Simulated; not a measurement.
# BNH (quartet): PBE, r2SCAN, PBE0, B3LYP, wB97M-V, B2PLYP over vertical spin and charge gaps, cc-pVTZ, part 2 of 3

Gaussian basis; cc-pVTZ, all electrons in the functionals, frozen cores in the correlation of double hybrids and RPA.

### 15 PBE0, charge 1, triplet

File in.yaml:

```yaml
crystal:
  periodic: [false, false, false]
  atoms:
    - {symbol: B, position_ang: [0.000000, -0.185227, 0.772970]}
    - {symbol: N, position_ang: [0.000000, 0.087426, -0.705019]}
    - {symbol: H, position_ang: [0.000000, 0.771807, 1.506451]}
basis:
  gaussian: {orbitals: cc-pVTZ}
total_charge: 1
magnetization: {spin_polarized: true, initial_magnetization: 2}
hamiltonian: {xc: {name: PBE0}}
output: {orbitals: {seedname: orbitals}}
```

Started as:

```bash
> dft run in.yaml --threads 1 --pin off --events-out ev --progress --plain --max-ram 2816MiB --backend cpu
```

Output, shortened:

```text
Functional definition: PBE0
  name "PBE0"
  cite "Adamo & Barone, J. Chem. Phys. 110, 6158 (1999) doi:10.1063/1.478522"
  cite "Perdew, Burke & Ernzerhof, Phys. Rev. Lett. 77, 3865 (1996) doi:10.1103/PhysRevLett.77.3865"
  parent pbe
[...]
450 factors; their error is unknown
[...]
mean field -2165.17861932 eV, -79.5688466493 hartree, gradient 3.2e-5 eV, S^2 2.012065; 0 other end points of the search recorded, 0 dependent functions left out
reference -2165.17863967 eV, -79.5688473972 hartree; 7, 5 occupied and 67, 69 virtual orbitals, 450 factors
Total energy: -2165.17863967 eV, -79.5688473972 hartree
```

It took 0.75 s on 1 thread of AMD EPYC 7R13, shared host.

From the report: ⟨S²⟩ of the determinant 2.012 (pure triplet: 2.00).

From charge 0, quartet: +874.3 kJ/mol.

### 16 PBE0, charge 1, quintet

Changes to in.yaml since step 15:

```diff
@@ -9,3 +9,3 @@
 total_charge: 1
-magnetization: {spin_polarized: true, initial_magnetization: 2}
+magnetization: {spin_polarized: true, initial_magnetization: 4}
 hamiltonian: {xc: {name: PBE0}}
```

The command is unchanged.

Output, shortened:

```text
Functional definition: PBE0
  name "PBE0"
  cite "Adamo & Barone, J. Chem. Phys. 110, 6158 (1999) doi:10.1063/1.478522"
  cite "Perdew, Burke & Ernzerhof, Phys. Rev. Lett. 77, 3865 (1996) doi:10.1103/PhysRevLett.77.3865"
  parent pbe
[...]
450 factors; their error is unknown
[...]
mean field -2161.90709480 eV, -79.4486203408 hartree, gradient 1.9e-5 eV, S^2 6.005021; 0 other end points of the search recorded, 0 dependent functions left out
reference -2161.90711736 eV, -79.4486211697 hartree; 8, 4 occupied and 66, 70 virtual orbitals, 450 factors
Total energy: -2161.90711736 eV, -79.4486211697 hartree
```

Wall time 0.82 s (1 thread of AMD EPYC 7R13, shared host).

From the report: ⟨S²⟩ of the determinant 6.005 (pure quintet: 6.00).

From charge 0, quartet: +1189.9 kJ/mol.

### 17 B3LYP, charge 0, quartet

Changes to in.yaml since step 16:

```diff
@@ -8,5 +8,3 @@
   gaussian: {orbitals: cc-pVTZ}
-total_charge: 1
-magnetization: {spin_polarized: true, initial_magnetization: 4}
-hamiltonian: {xc: {name: PBE0}}
-output: {orbitals: {seedname: orbitals}}
+magnetization: {spin_polarized: true, initial_magnetization: 3}
+hamiltonian: {xc: {name: B3LYP}}
```

Launched as before.

Output, shortened:

```text
Functional definition: B3LYP
  name "B3LYP"
  cite "Stephens, Devlin, Chabalowski & Frisch, J. Phys. Chem. 98, 11623 (1994) doi:10.1021/j100096a001"
  cite "Becke, Phys. Rev. A 38, 3098 (1988) doi:10.1103/PhysRevA.38.3098"
  cite "Lee, Yang & Parr, Phys. Rev. B 37, 785 (1988) doi:10.1103/PhysRevB.37.785"
  cite "Vosko, Wilk & Nusair, Can. J. Phys. 58, 1200 (1980) doi:10.1139/p80-159"
[...]
447 factors; their error is unknown
[...]
mean field -2177.13382245 eV, -80.0081922606 hartree, gradient 3.3e-5 eV, S^2 3.754469; 1 other end points of the search recorded, 0 dependent functions left out
reference -2177.13400109 eV, -80.0081988257 hartree; 8, 5 occupied and 66, 69 virtual orbitals, 447 factors
Total energy: -2177.13400109 eV, -80.0081988257 hartree
```

Wall time 0.82 s (1 thread of AMD EPYC 7R13, shared host).

From the report: ⟨S²⟩ of the determinant 3.754 (pure quartet: 3.75).

### 18 B3LYP, charge 0, doublet

Changes to in.yaml since step 17:

```diff
@@ -8,3 +8,3 @@
   gaussian: {orbitals: cc-pVTZ}
-magnetization: {spin_polarized: true, initial_magnetization: 3}
+magnetization: {spin_polarized: true, initial_magnetization: 1}
 hamiltonian: {xc: {name: B3LYP}}
```

The command is unchanged.

Output, shortened:

```text
Functional definition: B3LYP
  name "B3LYP"
  cite "Stephens, Devlin, Chabalowski & Frisch, J. Phys. Chem. 98, 11623 (1994) doi:10.1021/j100096a001"
  cite "Becke, Phys. Rev. A 38, 3098 (1988) doi:10.1103/PhysRevA.38.3098"
  cite "Lee, Yang & Parr, Phys. Rev. B 37, 785 (1988) doi:10.1103/PhysRevB.37.785"
  cite "Vosko, Wilk & Nusair, Can. J. Phys. 58, 1200 (1980) doi:10.1139/p80-159"
[...]
447 factors; their error is unknown
[...]
mean field -2178.63568941 eV, -80.0633848534 hartree, gradient 3.3e-6 eV, S^2 0.960944; 4 other end points of the search recorded, 0 dependent functions left out
reference -2178.63587351 eV, -80.0633916192 hartree; 7, 6 occupied and 67, 68 virtual orbitals, 447 factors
Total energy: -2178.63587351 eV, -80.0633916192 hartree
```

Run time: 3.2 s. Hardware: 1 thread of AMD EPYC 7R13, shared host.

From the report: ⟨S²⟩ of the determinant 0.961 (pure doublet: 0.75).

From charge 0, quartet: -144.9 kJ/mol.

### 19 B3LYP, charge 0, sextet

Changes to in.yaml since step 18:

```diff
@@ -8,3 +8,3 @@
   gaussian: {orbitals: cc-pVTZ}
-magnetization: {spin_polarized: true, initial_magnetization: 1}
+magnetization: {spin_polarized: true, initial_magnetization: 5}
 hamiltonian: {xc: {name: B3LYP}}
```

The command is unchanged.

Output, shortened:

```text
Functional definition: B3LYP
  name "B3LYP"
  cite "Stephens, Devlin, Chabalowski & Frisch, J. Phys. Chem. 98, 11623 (1994) doi:10.1021/j100096a001"
  cite "Becke, Phys. Rev. A 38, 3098 (1988) doi:10.1103/PhysRevA.38.3098"
  cite "Lee, Yang & Parr, Phys. Rev. B 37, 785 (1988) doi:10.1103/PhysRevB.37.785"
  cite "Vosko, Wilk & Nusair, Can. J. Phys. 58, 1200 (1980) doi:10.1139/p80-159"
[...]
447 factors; their error is unknown
[...]
mean field -2171.57585518 eV, -79.8039407308 hartree, gradient 1.7e-5 eV, S^2 8.755274; 0 other end points of the search recorded, 0 dependent functions left out
reference -2171.57603342 eV, -79.8039472813 hartree; 9, 4 occupied and 65, 70 virtual orbitals, 447 factors
Total energy: -2171.57603342 eV, -79.8039472813 hartree
```

Wall time 0.71 s (1 thread of AMD EPYC 7R13, shared host).

From the report: ⟨S²⟩ of the determinant 8.755 (pure sextet: 8.75).

From charge 0, quartet: +536.3 kJ/mol.

### 20 B3LYP, charge 1, triplet

Changes to in.yaml since step 19:

```diff
@@ -8,3 +8,4 @@
   gaussian: {orbitals: cc-pVTZ}
-magnetization: {spin_polarized: true, initial_magnetization: 5}
+total_charge: 1
+magnetization: {spin_polarized: true, initial_magnetization: 2}
 hamiltonian: {xc: {name: B3LYP}}
```

Launched as before.

Output, shortened:

```text
Functional definition: B3LYP
  name "B3LYP"
  cite "Stephens, Devlin, Chabalowski & Frisch, J. Phys. Chem. 98, 11623 (1994) doi:10.1021/j100096a001"
  cite "Becke, Phys. Rev. A 38, 3098 (1988) doi:10.1103/PhysRevA.38.3098"
  cite "Lee, Yang & Parr, Phys. Rev. B 37, 785 (1988) doi:10.1103/PhysRevB.37.785"
  cite "Vosko, Wilk & Nusair, Can. J. Phys. 58, 1200 (1980) doi:10.1139/p80-159"
[...]
447 factors; their error is unknown
[...]
mean field -2168.11025669 eV, -79.6765823354 hartree, gradient 6.3e-5 eV, S^2 2.009704; 0 other end points of the search recorded, 0 dependent functions left out
reference -2168.11041845 eV, -79.6765882799 hartree; 7, 5 occupied and 67, 69 virtual orbitals, 447 factors
Total energy: -2168.11041845 eV, -79.6765882799 hartree
```

Run time: 0.77 s. Hardware: 1 thread of AMD EPYC 7R13, shared host.

From the report: ⟨S²⟩ of the determinant 2.010 (pure triplet: 2.00).

From charge 0, quartet: +870.6 kJ/mol.

### 21 B3LYP, charge 1, quintet

Changes to in.yaml since step 20:

```diff
@@ -9,3 +9,3 @@
 total_charge: 1
-magnetization: {spin_polarized: true, initial_magnetization: 2}
+magnetization: {spin_polarized: true, initial_magnetization: 4}
 hamiltonian: {xc: {name: B3LYP}}
```

Launched as before.

Output, shortened:

```text
Functional definition: B3LYP
  name "B3LYP"
  cite "Stephens, Devlin, Chabalowski & Frisch, J. Phys. Chem. 98, 11623 (1994) doi:10.1021/j100096a001"
  cite "Becke, Phys. Rev. A 38, 3098 (1988) doi:10.1103/PhysRevA.38.3098"
  cite "Lee, Yang & Parr, Phys. Rev. B 37, 785 (1988) doi:10.1103/PhysRevB.37.785"
  cite "Vosko, Wilk & Nusair, Can. J. Phys. 58, 1200 (1980) doi:10.1139/p80-159"
[...]
447 factors; their error is unknown
[...]
mean field -2164.63977477 eV, -79.5490444774 hartree, gradient 2.5e-5 eV, S^2 6.005404; 0 other end points of the search recorded, 0 dependent functions left out
reference -2164.63994707 eV, -79.5490508091 hartree; 8, 4 occupied and 66, 70 virtual orbitals, 447 factors
Total energy: -2164.63994707 eV, -79.5490508091 hartree
```

It took 0.7 s on 1 thread of AMD EPYC 7R13, shared host.

From the report: ⟨S²⟩ of the determinant 6.005 (pure quintet: 6.00).

From charge 0, quartet: +1205.5 kJ/mol.

### 22 wB97M-V, charge 0, quartet

Changes to in.yaml since step 21:

```diff
@@ -8,4 +8,4 @@
   gaussian: {orbitals: cc-pVTZ}
-total_charge: 1
-magnetization: {spin_polarized: true, initial_magnetization: 4}
-hamiltonian: {xc: {name: B3LYP}}
+magnetization: {spin_polarized: true, initial_magnetization: 3}
+hamiltonian: {xc: {name: wB97M-V}}
+output: {orbitals: {seedname: orbitals}}
```

Same command.

Output, shortened:

```text
Functional definition: wB97M-V
  name "wB97M-V"
  cite "Mardirossian & Head-Gordon, J. Chem. Phys. 144, 214110 (2016) doi:10.1063/1.4952647"
  cite "Becke, J. Chem. Phys. 107, 8554 (1997) doi:10.1063/1.475007"
  cite "Vydrov & Van Voorhis, J. Chem. Phys. 133, 244103 (2010) doi:10.1063/1.3521275"
  # Of w^i u^j: cxij and so on, Table III.
[...]
  gx(w, u) = 1 - cx + cx01*u + cx10*w
[...]
      + integral(e_c_pw_mod_opposite_spin*gos(b97_w_opposite, b97_u_opposite)) + vv10(b, c)
447 factors; their error is unknown
87 factors; integrals over basis functions are off by at most 3.9e-5 eV
[...]
mean field -2176.03789565 eV, -79.9679176937 hartree, gradient 8.5e-5 eV, S^2 3.754026; 1 other end points of the search recorded, 0 dependent functions left out
reference -2176.03792636 eV, -79.9679188221 hartree; 8, 5 occupied and 66, 69 virtual orbitals, 447 factors
Total energy: -2176.03792636 eV, -79.9679188221 hartree
```

Wall time 2.7 s (1 thread of AMD EPYC 7R13, shared host).

From the report: ⟨S²⟩ of the determinant 3.754 (pure quartet: 3.75).

### 23 wB97M-V, charge 0, doublet

Changes to in.yaml since step 22:

```diff
@@ -8,4 +8,4 @@
   gaussian: {orbitals: cc-pVTZ}
-magnetization: {spin_polarized: true, initial_magnetization: 3}
+magnetization: {spin_polarized: true, initial_magnetization: 1}
 hamiltonian: {xc: {name: wB97M-V}}
-output: {orbitals: {seedname: orbitals}}
+output: {forces: true, orbitals: {seedname: orbitals}}
```

The command is unchanged.

Output:

```text
Functional definition: wB97M-V
  name "wB97M-V"
  cite "Mardirossian & Head-Gordon, J. Chem. Phys. 144, 214110 (2016) doi:10.1063/1.4952647"
  cite "Becke, J. Chem. Phys. 107, 8554 (1997) doi:10.1063/1.475007"
  cite "Vydrov & Van Voorhis, J. Chem. Phys. 133, 244103 (2010) doi:10.1063/1.3521275"
  # Of w^i u^j: cxij and so on, Table III.
  parameter omega = 0.3/bohr
  parameter cx = 0.15
  parameter cx01 = 1.007
  parameter cx10 = 0.259
  parameter css00 = 0.443
  parameter css04 = -1.437
  parameter css10 = -4.535
  parameter css20 = -3.390
  parameter css43 = 4.278
  parameter cos00 = 1.000
  parameter cos10 = 1.358
  parameter cos20 = 2.924
  parameter cos21 = -8.812
  parameter cos60 = -1.390
  parameter cos61 = 9.142
  parameter b = 6.0
  parameter c = 0.01
  gx(w, u) = 1 - cx + cx01*u + cx10*w
  gss(w, u) = css00 + css04*u^4 + css10*w + css20*w^2 + css43*w^4*u^3
  gos(w, u) = cos00 + cos10*w + (cos20 + cos21*u)*w^2 + (cos60 + cos61*u)*w^6
  exchange = spin_sum(e_x_unif_sr(omega)*gx(b97_w, b97_u_x)) + cx*exact_x_sr(omega) + exact_x_lr(omega)
  correlation = spin_sum(e_c_pw_mod_same_spin*gss(b97_w, b97_u_same))
      + integral(e_c_pw_mod_opposite_spin*gos(b97_w_opposite, b97_u_opposite)) + vv10(b, c)
447 factors; their error is unknown
87 factors; integrals over basis functions are off by at most 3.9e-5 eV
mean field evaluation 1: about -2173.7486 eV, gradient 2.6e1 eV
mean field evaluation 2: about -2164.8316 eV, gradient 5.0e1 eV
mean field evaluation 4: about -2177.4439 eV, gradient 8.5e-1 eV
mean field evaluation 8: about -2177.4617 eV, gradient 1.3e-1 eV
mean field evaluation 16: about -2177.4565 eV, gradient 3.2e-3 eV
mean field evaluation 32: about -2177.4602 eV, gradient 8.1e-2 eV
mean field -2177.52940245 eV, -80.0227295577 hartree, gradient 4.4e-6 eV, S^2 0.928728; 4 other end points of the search recorded, 0 dependent functions left out
the calculation of the forces begins
reference -2177.52943444 eV, -80.0227307334 hartree; 7, 6 occupied and 67, 68 virtual orbitals, 447 factors
Total energy: -2177.52943444 eV, -80.0227307334 hartree
Atom 0 at     0.000000    -0.185227     0.772970 Å, force     0.000000     3.094724    -6.128793 eV/Å
Atom 1 at     0.000000     0.087426    -0.705019 Å, force    -0.000000    -1.991338     5.452519 eV/Å
Atom 2 at     0.000000     0.771807     1.506451 Å, force    -0.000000    -1.103386     0.676274 eV/Å
Dipole moment:     0.000000     0.017171     0.451008 e Å
```

Wall time 10 s (1 thread of AMD EPYC 7R13, shared host).

From the report: ⟨S²⟩ of the determinant 0.929 (pure doublet: 0.75).

From charge 0, quartet: -143.9 kJ/mol.

### 24 wB97M-V, charge 0, sextet

Changes to in.yaml since step 23:

```diff
@@ -8,3 +8,3 @@
   gaussian: {orbitals: cc-pVTZ}
-magnetization: {spin_polarized: true, initial_magnetization: 1}
+magnetization: {spin_polarized: true, initial_magnetization: 5}
 hamiltonian: {xc: {name: wB97M-V}}
```

Launched as before.

Output:

```text
Functional definition: wB97M-V
  name "wB97M-V"
  cite "Mardirossian & Head-Gordon, J. Chem. Phys. 144, 214110 (2016) doi:10.1063/1.4952647"
  cite "Becke, J. Chem. Phys. 107, 8554 (1997) doi:10.1063/1.475007"
  cite "Vydrov & Van Voorhis, J. Chem. Phys. 133, 244103 (2010) doi:10.1063/1.3521275"
  # Of w^i u^j: cxij and so on, Table III.
  parameter omega = 0.3/bohr
  parameter cx = 0.15
  parameter cx01 = 1.007
  parameter cx10 = 0.259
  parameter css00 = 0.443
  parameter css04 = -1.437
  parameter css10 = -4.535
  parameter css20 = -3.390
  parameter css43 = 4.278
  parameter cos00 = 1.000
  parameter cos10 = 1.358
  parameter cos20 = 2.924
  parameter cos21 = -8.812
  parameter cos60 = -1.390
  parameter cos61 = 9.142
  parameter b = 6.0
  parameter c = 0.01
  gx(w, u) = 1 - cx + cx01*u + cx10*w
  gss(w, u) = css00 + css04*u^4 + css10*w + css20*w^2 + css43*w^4*u^3
  gos(w, u) = cos00 + cos10*w + (cos20 + cos21*u)*w^2 + (cos60 + cos61*u)*w^6
  exchange = spin_sum(e_x_unif_sr(omega)*gx(b97_w, b97_u_x)) + cx*exact_x_sr(omega) + exact_x_lr(omega)
  correlation = spin_sum(e_c_pw_mod_same_spin*gss(b97_w, b97_u_same))
      + integral(e_c_pw_mod_opposite_spin*gos(b97_w_opposite, b97_u_opposite)) + vv10(b, c)
447 factors; their error is unknown
87 factors; integrals over basis functions are off by at most 3.9e-5 eV
mean field evaluation 1: about -2169.4970 eV, gradient 1.1e1 eV
mean field evaluation 2: about -2170.1906 eV, gradient 6.4e0 eV
mean field evaluation 4: about -2170.4172 eV, gradient 4.8e-1 eV
mean field evaluation 8: about -2170.4221 eV, gradient 1.3e-1 eV
mean field evaluation 16: about -2170.4223 eV, gradient 1.9e-4 eV
mean field -2170.42231904 eV, -79.7615490596 hartree, gradient 7.7e-5 eV, S^2 8.754730; 0 other end points of the search recorded, 0 dependent functions left out
the calculation of the forces begins
reference -2170.42234906 eV, -79.7615501629 hartree; 9, 4 occupied and 65, 70 virtual orbitals, 447 factors
Total energy: -2170.42234906 eV, -79.7615501629 hartree
Atom 0 at     0.000000    -0.185227     0.772970 Å, force    -0.000000    -2.713750     5.985149 eV/Å
Atom 1 at     0.000000     0.087426    -0.705019 Å, force    -0.000000     1.794846    -5.478276 eV/Å
Atom 2 at     0.000000     0.771807     1.506451 Å, force     0.000000     0.918903    -0.506873 eV/Å
Dipole moment:     0.000000     0.244940    -0.449571 e Å
```

It took 2.7 s on 1 thread of AMD EPYC 7R13, shared host.

From the report: ⟨S²⟩ of the determinant 8.755 (pure sextet: 8.75).

From charge 0, quartet: +541.8 kJ/mol.

### 25 wB97M-V, charge 1, triplet

Changes to in.yaml since step 24:

```diff
@@ -8,4 +8,5 @@
   gaussian: {orbitals: cc-pVTZ}
-magnetization: {spin_polarized: true, initial_magnetization: 5}
+total_charge: 1
+magnetization: {spin_polarized: true, initial_magnetization: 2}
 hamiltonian: {xc: {name: wB97M-V}}
-output: {forces: true, orbitals: {seedname: orbitals}}
+output: {orbitals: {seedname: orbitals}}
```

Launched as before.

Output, shortened:

```text
Functional definition: wB97M-V
  name "wB97M-V"
  cite "Mardirossian & Head-Gordon, J. Chem. Phys. 144, 214110 (2016) doi:10.1063/1.4952647"
  cite "Becke, J. Chem. Phys. 107, 8554 (1997) doi:10.1063/1.475007"
  cite "Vydrov & Van Voorhis, J. Chem. Phys. 133, 244103 (2010) doi:10.1063/1.3521275"
  # Of w^i u^j: cxij and so on, Table III.
[...]
  gx(w, u) = 1 - cx + cx01*u + cx10*w
[...]
      + integral(e_c_pw_mod_opposite_spin*gos(b97_w_opposite, b97_u_opposite)) + vv10(b, c)
447 factors; their error is unknown
87 factors; integrals over basis functions are off by at most 3.9e-5 eV
[...]
mean field -2167.25347863 eV, -79.6450963224 hartree, gradient 4.0e-5 eV, S^2 2.009334; 0 other end points of the search recorded, 0 dependent functions left out
reference -2167.25350986 eV, -79.6450974703 hartree; 7, 5 occupied and 67, 69 virtual orbitals, 447 factors
Total energy: -2167.25350986 eV, -79.6450974703 hartree
```

Run time: 2.5 s. Hardware: 1 thread of AMD EPYC 7R13, shared host.

From the report: ⟨S²⟩ of the determinant 2.009 (pure triplet: 2.00).

From charge 0, quartet: +847.6 kJ/mol.

(Part 2 of 3 ends here.)
